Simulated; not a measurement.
According to DFT-PBE with PAW potentials, Li₂O in the anti-fluorite structure (Fm-3m) relaxes to a = 4.626 Å. O has 8 nearest neighbours from 2.00 Å (cubic); Li has 4 nearest neighbours from 2.00 Å (tetrahedral). Its formation energy from the elements is -1.83 eV/atom, with no fitted shifts.

The Kohn–Sham gap is 4.98 eV (indirect). The valence maximum lies at Γ and the conduction minimum at X (3 equivalent valleys). HSE06 on the same cell gives 6.57 eV. Electrons at the band edge weigh 0.44, 0.44, 0.85 mₑ (principal values).

The bulk modulus is 79.4 GPa. Bader charges are O -1.71, Li +0.86 e.

Measured, for comparison: gap (eV) 8.00 [temperature not stated; as given in arXiv:1807.05623] against 4.98; HSE06 6.57; a (Å) 4.573 [0 K or low temperature; as given in Alok Shukla, Michael Dolg, Peter Fulde et al., The Journal of Chemical Physics (1998), arXiv:cond-mat/9803380] against 4.626; B₀ (GPa) 89.0 [0 K or low temperature; as given in Alok Shukla, Michael Dolg, Peter Fulde et al., The Journal of Chemical Physics (1998), arXiv:cond-mat/9803380] against 79.4. The calculation is for a static lattice.

Symmetry was held in the PBE relaxation. The references are the lowest solids computed at this level, not always the standard phases (solids in place of the gases).

Potentials: the later of the program's two PAW sets.
